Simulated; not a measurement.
MgS (rock salt, space group No. 225) is relaxed with plane-wave PAW PBE. What lattice parameters of the conventional cell result?

a = 5.230 Å.

Is it a metal or does it have a gap at this level?

A gap of 2.76 eV, indirect.

Measured, for comparison: a (Å) 5.188 [static lattice; 0 K; as given in Tamar Goldzak, Xiao Wang, Hong-Zhou Ye et al., The Journal of Chemical Physics (2022), arXiv:2208.04865] against 5.230. The calculation is for a static lattice.

Space group Fm-3m (rock salt). The cell was relaxed with PBE under the symmetry of its start.

Potentials: the later of the program's two PAW sets.
